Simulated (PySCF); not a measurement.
# 1,3,5-Triazine (C3H3N3): NMR shifts, spin-spin couplings and electronic excitations in gas and solvents

Aim: compute the NMR shifts, spin-spin couplings and electronic excitations of 1,3,5-Triazine (C3H3N3) (`c1ncncn1`), and see what a dielectric continuum does where one was used.

Programs: PySCF 2.14.0, with density-fitted response routines of our own. Each step states its level of theory. These are calculated values for one molecule, in the gas phase or a continuum, unless marked as measured. Atoms count from 0, in the outputs and in this text.

**Measured values to compare with.**

NIST CCCBDB Release 22 (SRD 101), experimental dipoles reports, for the gas: dipole moment 0 D.

Loos, Lipparini, Boggio-Pasqua, Scemama, Jacquemin (2019), arXiv:1912.04173, literature columns reports, for the gas: excitation to 1A 2''(n->pi*) 4.59 eV; excitation to 1A 2'(pi->pi*) 5.7 eV; excitation to 1A 1'(pi->pi*) 6.86 eV; excitation to 1E'(pi->pi*) 7.76 eV.

How close the calculation comes is told below.

## 1. Starting geometry

9 atoms, charge 0, multiplicity 1; geometry from: GFN2-xTB. The atoms were then displaced at random by about 0.01 Å, so the start is not that level's minimum.

Bonds of the start (Å): C0–N1 1.33, N1–C2 1.34, C2–N3 1.32, N3–C4 1.29, C4–N5 1.32, N5–C0 1.35, C0–H6 1.06, C2–H7 1.05, C4–H8 1.09.

## 2. Geometry optimisation at PBE0-D3(BJ)/def2-TZVP

What the job is given:

```
{"job": {"xc": "PBE0", "basis": "def2-TZVP", "d3": "d3bj", "grid": 2, "shake": 0.01, "kind": "geom"}, "charge": 0, "multiplicity": 1}
C      1.175030    -0.565150    -0.192830
N      0.093760    -1.340650    -0.175420
C     -1.078950    -0.729460    -0.372140
N     -1.180760     0.572220    -0.571900
C     -0.094140     1.261820    -0.582370
N      1.115100     0.772970    -0.392360
H      2.135380    -0.996270    -0.044940
H     -1.936290    -1.334170    -0.354300
H     -0.171320     2.341550    -0.716330
```

Launch:

```bash
> OMP_NUM_THREADS=1 python probes_run.py task.json out
```

The driver reads the jobs from task.json and runs them one after another.

The log of the run:

```text
step   0  E = -280.14791281  max force = 0.052483
step   1  E = -280.14434208  max force = 0.035377
step   2  E = -280.15129071  max force = 0.013408
step   3  E = -280.15254067  max force = 0.013254
step   4  E = -280.15343473  max force = 0.002249
step   5  E = -280.15346190  max force = 0.001093
step   6  E = -280.15346597  max force = 0.000609
step   7  E = -280.15346700  max force = 0.000129
optimisation converged
```

Wall time 56 s (1 thread of AMD EPYC 9R45, shared host); peak memory 0.93 GiB.

Relaxation path: (the energy doesn't fall at every step)

| step | energy from step 0 (eV) | largest force component (eV/Å) |
| --- | --- | --- |
| 0 | 0.0000 | 2.6988 |
| 1 | 0.0972 | 1.8192 |
| 2 | -0.0919 | 0.6895 |
| 3 | -0.1259 | 0.6815 |
| 4 | -0.1503 | 0.1156 |
| 5 | -0.1510 | 0.0562 |
| 6 | -0.1511 | 0.0313 |
| 7 | -0.1511 | 0.0066 |

Close pairs (by a distance rule), those that changed most:

| bond | before (Å) | after (Å) | change (Å) |
| --- | --- | --- | --- |
| N3–C4 | 1.287 | 1.327 | +0.040 |
| C2–H7 | 1.049 | 1.087 | +0.038 |
| C0–N5 | 1.354 | 1.327 | -0.027 |
| C0–H6 | 1.063 | 1.087 | +0.024 |
| N1–C2 | 1.337 | 1.327 | -0.010 |
| C4–N5 | 1.318 | 1.327 | +0.009 |
| C2–N3 | 1.321 | 1.327 | +0.006 |
| C0–N1 | 1.331 | 1.327 | -0.004 |

The end geometry stands in the next job.

| at the end point | value |
| --- | --- |
| point group (found at 0.08 Å tolerance) | D3h |
| rotational constants (GHz, main isotopes) | 6.534, 6.532, 3.267 |
| dipole moment (D) | 0.00 |

## 3. Shielding tensors: PBE0/pcSseg-2

What the job is given:

```
{"job": {"kind": "nmr", "xc": "PBE0", "basis": "pcSseg-2"}, "charge": 0, "multiplicity": 1}
C      0.955326    -0.065058     0.486800
N     -0.161675    -0.724007     0.766292
C     -1.101666    -0.619827    -0.164207
N     -1.001170     0.064839    -1.296057
C      0.164013     0.678236    -1.458219
N      1.180410     0.652835    -0.606021
H      1.757704    -0.118249     1.218060
H     -2.037885    -1.141238     0.017469
H      0.297437     1.253659    -2.370712
```

Method: GIAO PBE0/pcSseg-2 NMR shielding, non-relativistic, gas phase.

The log of the run:

```text
coarse grid: 8304 points
cycle   1  E = -280.0963863476  dE =  1.183e+00  |g| = 4.375e-01  |ddm| = 2.283e+00
cycle   2  E = -280.0612860763  dE =  3.510e-02  |g| = 6.213e-01  |ddm| = 5.589e-01
cycle   3  E = -280.1379674538  dE = -7.668e-02  |g| = 3.683e-02  |ddm| = 3.241e-01
cycle   4  E = -280.1381971532  dE = -2.297e-04  |g| = 1.115e-02  |ddm| = 2.755e-02
cycle   5  E = -280.1382183121  dE = -2.116e-05  |g| = 2.694e-03  |ddm| = 7.558e-03
cycle   6  E = -280.1382200070  dE = -1.695e-06  |g| = 6.725e-04  |ddm| = 2.821e-03
final grid: 82720 points
cycle   7  E = -280.1454050683  dE = -6.797e-05  |g| = 5.180e-03  |ddm| = 3.281e-02
cycle   8  E = -280.1454046741  dE =  3.942e-07  |g| = 5.552e-03  |ddm| = 7.926e-03
cycle   9  E = -280.1454112556  dE = -6.581e-06  |g| = 8.851e-04  |ddm| = 4.004e-03
cycle  10  E = -280.1454114038  dE = -1.482e-07  |g| = 3.427e-04  |ddm| = 6.894e-04
cycle  11  E = -280.1454114258  dE = -2.199e-08  |g| = 8.530e-05  |ddm| = 1.897e-04
cycle  12  E = -280.1454114268  dE = -1.013e-09  |g| = 4.895e-05  |ddm| = 7.121e-05
cycle  13  E = -280.1454114274  dE = -5.572e-10  |g| = 6.063e-06  |ddm| = 2.882e-05
converged SCF energy = -280.1454114274

GIAO shielding tensors (ppm)
atom      isotropic    diamagn.    paramagn.     s11        s22        s33       span
  0 C        7.660     254.025    -246.366    -97.483     -6.286    126.748    224.231
  1 N      -57.784     324.589    -382.374   -260.966   -183.355    270.967    531.933
  2 C        7.665     253.762    -246.097    -97.466     -6.288    126.750    224.216
  3 N      -57.745     323.417    -381.162   -260.846   -183.391    271.002    531.847
  4 C        7.665     253.203    -245.538    -97.440     -6.304    126.740    224.181
  5 N      -57.764     323.793    -381.558   -260.895   -183.383    270.985    531.880
  6 H       22.116      31.049      -8.933     17.872     22.396     26.081      8.209
  7 H       22.117      30.679      -8.563     17.871     22.397     26.081      8.210
  8 H       22.116      29.898      -7.781     17.868     22.400     26.081      8.213
```

It took 13 s on 1 thread of AMD EPYC 9R45, shared host; peak memory 1.2 GiB.

Shifts follow as δ = σ(reference) − σ, with reference shieldings (ppm) from runs at the same level and on the same kind of geometry: 1H TMS 31.52, 13C TMS 186.0, 15N NH3 263.8. The references are single molecules in the gas phase, so shifts against H2O, NH3, PH3, H3PO4 or CFCl3 are not on the usual liquid scales and can be off by tens of ppm. Atoms listed in one row are averaged.

| atoms | environment | σ (ppm) | δ (ppm) |
| --- | --- | --- | --- |
| C0, C2, C4 | aromatic CH between two ring heteroatoms | 7.7 | 178.4 |
| H6, H7, H8 | hydrogen on an aromatic CH between two ring heteroatoms | 22.12 | 9.41 |
| N1, N3, N5 | pyridine-type ring nitrogen | -57.8 | 321.5 |

The run also stored atomic charges by several schemes (e):

| atoms | Mulliken | IAO | Hirshfeld | ESP fit |
| --- | --- | --- | --- | --- |
| C0, C2, C4 | 0.22 | 0.15 | 0.10 | 0.91 |
| N1, N3, N5 | -0.27 | -0.32 | -0.17 | -0.91 |

Mayer bond orders: C0–N1 1.48, N1–C2 1.48, C2–N3 1.48, N3–C4 1.48, C4–N5 1.48, N5–C0 1.48.

Ring of atoms C0, N1, C2, N3, C4, N5: NICS(0) -4.0, NICS(1) -9.3, NICS(1)zz -26.3 ppm (means of both faces).

## 4. Nuclear shieldings: KT3/pcSseg-2

Settings changed since step 3:

```diff
@@ -1,2 +1,2 @@
-{"job": {"kind": "nmr", "xc": "PBE0", "basis": "pcSseg-2"}, "charge": 0, "multiplicity": 1}
+{"job": {"kind": "nmr", "xc": "KT3", "basis": "pcSseg-2", "pop": false}, "charge": 0, "multiplicity": 1}
 C      0.955326    -0.065058     0.486800
```

With the program's defaults for keys left out, this is: GIAO KT3/pcSseg-2 NMR shielding, non-relativistic, gas phase.

The log of the run:

```text
coarse grid: 8304 points
cycle   1  E = -284.7381748638  dE =  1.020e+00  |g| = 4.908e-01  |ddm| = 2.269e+00
cycle   2  E = -284.6101412433  dE =  1.280e-01  |g| = 8.919e-01  |ddm| = 9.615e-01
cycle   3  E = -284.7902310591  dE = -1.801e-01  |g| = 8.249e-02  |ddm| = 6.489e-01
cycle   4  E = -284.7917757369  dE = -1.545e-03  |g| = 1.529e-02  |ddm| = 7.504e-02
cycle   5  E = -284.7918275387  dE = -5.180e-05  |g| = 7.618e-03  |ddm| = 2.535e-02
cycle   6  E = -284.7918406180  dE = -1.308e-05  |g| = 7.746e-04  |ddm| = 6.044e-03
cycle   7  E = -284.7918404388  dE =  1.792e-07  |g| = 1.143e-03  |ddm| = 1.228e-03
final grid: 82720 points
cycle   8  E = -284.8024235631  dE = -3.692e-04  |g| = 5.427e-03  |ddm| = 1.437e-01
cycle   9  E = -284.8024023428  dE =  2.122e-05  |g| = 1.028e-02  |ddm| = 9.803e-03
cycle  10  E = -284.8024277223  dE = -2.538e-05  |g| = 2.288e-03  |ddm| = 7.846e-03
cycle  11  E = -284.8024288939  dE = -1.172e-06  |g| = 7.545e-04  |ddm| = 1.737e-03
cycle  12  E = -284.8024289991  dE = -1.051e-07  |g| = 3.199e-04  |ddm| = 5.680e-04
cycle  13  E = -284.8024290208  dE = -2.173e-08  |g| = 1.668e-05  |ddm| = 1.946e-04
cycle  14  E = -284.8024290208  dE = -4.059e-11  |g| = 6.156e-06  |ddm| = 1.508e-05
converged SCF energy = -284.8024290208

GIAO shielding tensors (ppm)
atom      isotropic    diamagn.    paramagn.     s11        s22        s33       span
  0 C       17.884     255.453    -237.569    -78.540     11.206    120.987    199.526
  1 N      -40.081     325.375    -365.456   -225.189   -154.016    258.962    484.151
  2 C       17.889     255.192    -237.302    -78.523     11.203    120.988    199.511
  3 N      -40.040     323.697    -363.737   -225.071   -154.044    258.995    484.067
  4 C       17.889     254.635    -236.746    -78.501     11.189    120.979    199.479
  5 N      -40.062     324.237    -364.299   -225.124   -154.040    258.977    484.101
  6 H       22.429      30.785      -8.356     18.227     22.999     26.060      7.834
  7 H       22.429      30.293      -7.864     18.226     23.000     26.061      7.835
  8 H       22.428      29.254      -6.825     18.222     23.003     26.061      7.838
```

Wall time 19 s (1 thread of AMD EPYC 9R45, shared host); peak memory 0.91 GiB.

This run: δ C0 165.3, N1 301.1, H6 9.20 ppm (means over like atoms).

## 5. Shielding tensors: wB97X-D/pcSseg-2

Settings changed since step 4:

```diff
@@ -1,2 +1,2 @@
-{"job": {"kind": "nmr", "xc": "KT3", "basis": "pcSseg-2", "pop": false}, "charge": 0, "multiplicity": 1}
+{"job": {"kind": "nmr", "xc": "wB97X-D", "basis": "pcSseg-2", "pop": false}, "charge": 0, "multiplicity": 1}
 C      0.955326    -0.065058     0.486800
```

Level: GIAO wB97X-D/pcSseg-2 NMR shielding, non-relativistic, gas phase.

The log of the run:

```text
coarse grid: 8304 points
cycle   1  E = -280.2802754308  dE =  1.359e+00  |g| = 5.567e-01  |ddm| = 2.272e+00
cycle   2  E = -280.2937493096  dE = -1.347e-02  |g| = 5.754e-01  |ddm| = 5.742e-01
cycle   3  E = -280.3533429830  dE = -5.959e-02  |g| = 3.413e-02  |ddm| = 2.918e-01
cycle   4  E = -280.3536929408  dE = -3.500e-04  |g| = 1.811e-02  |ddm| = 5.079e-02
cycle   5  E = -280.3537705949  dE = -7.765e-05  |g| = 4.581e-03  |ddm| = 1.963e-02
cycle   6  E = -280.3537786984  dE = -8.104e-06  |g| = 1.639e-03  |ddm| = 8.321e-03
final grid: 82720 points
cycle   7  E = -280.3654929961  dE = -2.027e-04  |g| = 7.383e-03  |ddm| = 4.323e-02
cycle   8  E = -280.3654950695  dE = -2.073e-06  |g| = 7.269e-03  |ddm| = 8.464e-03
cycle   9  E = -280.3655052899  dE = -1.022e-05  |g| = 8.343e-04  |ddm| = 3.983e-03
cycle  10  E = -280.3655054331  dE = -1.433e-07  |g| = 5.633e-04  |ddm| = 9.517e-04
cycle  11  E = -280.3655055060  dE = -7.281e-08  |g| = 1.376e-04  |ddm| = 4.112e-04
cycle  12  E = -280.3655055126  dE = -6.600e-09  |g| = 5.510e-05  |ddm| = 1.358e-04
cycle  13  E = -280.3655055142  dE = -1.647e-09  |g| = 1.081e-05  |ddm| = 9.402e-05
cycle  14  E = -280.3655055143  dE = -1.162e-10  |g| = 4.900e-06  |ddm| = 2.221e-05
converged SCF energy = -280.3655055143

GIAO shielding tensors (ppm)
atom      isotropic    diamagn.    paramagn.     s11        s22        s33       span
  0 C        6.396     253.298    -246.902   -100.558     -7.776    127.523    228.081
  1 N      -57.593     323.372    -380.966   -257.030   -188.681    272.932    529.963
  2 C        6.398     252.988    -246.590   -100.554     -7.777    127.526    228.080
  3 N      -57.534     322.112    -379.646   -256.872   -188.712    272.982    529.854
  4 C        6.404     252.345    -245.942   -100.511     -7.793    127.516    228.027
  5 N      -57.536     322.502    -380.038   -256.892   -188.686    272.970    529.862
  6 H       22.242      30.784      -8.542     18.030     22.501     26.196      8.166
  7 H       22.243      30.432      -8.189     18.029     22.503     26.197      8.168
  8 H       22.243      29.691      -7.448     18.026     22.506     26.197      8.171
```

Run time: 16 s. Hardware: 1 thread of AMD EPYC 9R45, shared host; peak memory 1.2 GiB.

This run: δ C0 179.9, N1 319.7, H6 9.39 ppm (means over like atoms).

## 6. Shielding tensors: B97-2/pcSseg-2

Settings changed since step 5:

```diff
@@ -1,2 +1,2 @@
-{"job": {"kind": "nmr", "xc": "wB97X-D", "basis": "pcSseg-2", "pop": false}, "charge": 0, "multiplicity": 1}
+{"job": {"kind": "nmr", "xc": "B97-2", "basis": "pcSseg-2", "pop": false}, "charge": 0, "multiplicity": 1}
 C      0.955326    -0.065058     0.486800
```

Method: GIAO B97-2/pcSseg-2 NMR shielding, non-relativistic, gas phase.

The log of the run:

```text
coarse grid: 8304 points
cycle   1  E = -280.3147740571  dE =  1.151e+00  |g| = 4.536e-01  |ddm| = 2.284e+00
cycle   2  E = -280.2693639416  dE =  4.541e-02  |g| = 6.646e-01  |ddm| = 5.943e-01
cycle   3  E = -280.3590751679  dE = -8.971e-02  |g| = 3.823e-02  |ddm| = 3.553e-01
cycle   4  E = -280.3593342087  dE = -2.590e-04  |g| = 9.793e-03  |ddm| = 2.853e-02
cycle   5  E = -280.3593504149  dE = -1.621e-05  |g| = 1.972e-03  |ddm| = 6.399e-03
cycle   6  E = -280.3593512518  dE = -8.368e-07  |g| = 6.866e-04  |ddm| = 2.158e-03
final grid: 82720 points
cycle   7  E = -280.3632333133  dE = -8.077e-05  |g| = 1.931e-03  |ddm| = 4.360e-02
cycle   8  E = -280.3632334565  dE = -1.432e-07  |g| = 1.428e-03  |ddm| = 2.200e-03
cycle   9  E = -280.3632336968  dE = -2.403e-07  |g| = 9.614e-04  |ddm| = 1.396e-03
cycle  10  E = -280.3632338990  dE = -2.022e-07  |g| = 2.887e-04  |ddm| = 6.793e-04
cycle  11  E = -280.3632339181  dE = -1.904e-08  |g| = 5.703e-05  |ddm| = 2.002e-04
cycle  12  E = -280.3632339186  dE = -5.484e-10  |g| = 1.694e-05  |ddm| = 3.434e-05
converged SCF energy = -280.3632339186

GIAO shielding tensors (ppm)
atom      isotropic    diamagn.    paramagn.     s11        s22        s33       span
  0 C       10.199     254.578    -244.380    -92.930     -2.369    125.895    218.825
  1 N      -51.533     324.862    -376.394   -250.133   -174.247    269.782    519.915
  2 C       10.204     254.302    -244.098    -92.912     -2.372    125.897    218.809
  3 N      -51.491     323.648    -375.139   -250.006   -174.282    269.815    519.821
  4 C       10.204     253.717    -243.512    -92.888     -2.386    125.887    218.775
  5 N      -51.516     324.037    -375.553   -250.070   -174.274    269.798    519.867
  6 H       22.280      31.120      -8.841     18.062     22.611     26.166      8.104
  7 H       22.280      30.724      -8.444     18.061     22.612     26.166      8.106
  8 H       22.279      29.886      -7.607     18.057     22.615     26.166      8.109
```

It took 12 s on 1 thread of AMD EPYC 9R45, shared host; peak memory 1.2 GiB.

This run: δ C0 175.2, N1 313.3, H6 9.36 ppm (means over like atoms).

## 7. Shielding tensors: WP04/pcSseg-2 in chloroform

Settings changed since step 6:

```diff
@@ -1,2 +1,2 @@
-{"job": {"kind": "nmr", "xc": "B97-2", "basis": "pcSseg-2", "pop": false}, "charge": 0, "multiplicity": 1}
+{"job": {"kind": "nmr", "xc": "WP04", "basis": "pcSseg-2", "pop": false, "solvent": "chloroform"}, "charge": 0, "multiplicity": 1}
 C      0.955326    -0.065058     0.486800
```

With the program's defaults for keys left out, this is: GIAO WP04/pcSseg-2 NMR shielding, non-relativistic, IEF-PCM chloroform.

The log of the run:

```text
coarse grid: 8304 points
cycle   1  E = -286.6366396482  dE =  1.081e+00  |g| = 6.889e-01  |ddm| = 2.152e+00
cycle   2  E = -286.4774796284  dE =  1.592e-01  |g| = 1.099e+00  |ddm| = 9.859e-01
cycle   3  E = -286.7314727808  dE = -2.540e-01  |g| = 9.851e-02  |ddm| = 6.360e-01
cycle   4  E = -286.7335350978  dE = -2.062e-03  |g| = 2.057e-02  |ddm| = 8.863e-02
cycle   5  E = -286.7336324904  dE = -9.739e-05  |g| = 6.980e-03  |ddm| = 2.294e-02
cycle   6  E = -286.7336421174  dE = -9.627e-06  |g| = 3.799e-04  |ddm| = 3.908e-03
final grid: 82720 points
cycle   7  E = -286.7521825948  dE = -1.050e-04  |g| = 5.988e-03  |ddm| = 4.925e-02
cycle   8  E = -286.7521806831  dE =  1.912e-06  |g| = 6.752e-03  |ddm| = 9.138e-03
cycle   9  E = -286.7521901470  dE = -9.464e-06  |g| = 1.575e-03  |ddm| = 4.885e-03
cycle  10  E = -286.7521906201  dE = -4.731e-07  |g| = 4.906e-04  |ddm| = 1.130e-03
cycle  11  E = -286.7521906688  dE = -4.868e-08  |g| = 5.793e-05  |ddm| = 2.701e-04
cycle  12  E = -286.7521906693  dE = -5.124e-10  |g| = 2.005e-05  |ddm| = 3.562e-05
converged SCF energy = -286.7521906693

GIAO shielding tensors (ppm)
atom      isotropic    diamagn.    paramagn.     s11        s22        s33       span
  0 C       -5.524     253.265    -258.789   -112.014    -21.200    116.643    228.657
  1 N      -62.894     323.230    -386.124   -261.471   -188.633    261.420    522.891
  2 C       -5.520     252.900    -258.420   -111.992    -21.212    116.644    228.636
  3 N      -62.856     321.483    -384.340   -261.350   -188.669    261.450    522.800
  4 C       -5.520     252.124    -257.644   -111.971    -21.222    116.633    228.605
  5 N      -62.874     322.047    -384.921   -261.385   -188.659    261.421    522.807
  6 H       22.535      30.225      -7.691     18.486     22.677     26.442      7.956
  7 H       22.535      29.838      -7.302     18.486     22.678     26.442      7.956
  8 H       22.535      29.015      -6.480     18.482     22.681     26.442      7.961
```

Run time: 12 s. Hardware: 1 thread of AMD EPYC 9R45, shared host; peak memory 1.2 GiB.

In short: δ C0 180.6, N1 312.9, H6 9.33 ppm (means over like atoms).

[end of part 1 of 3]
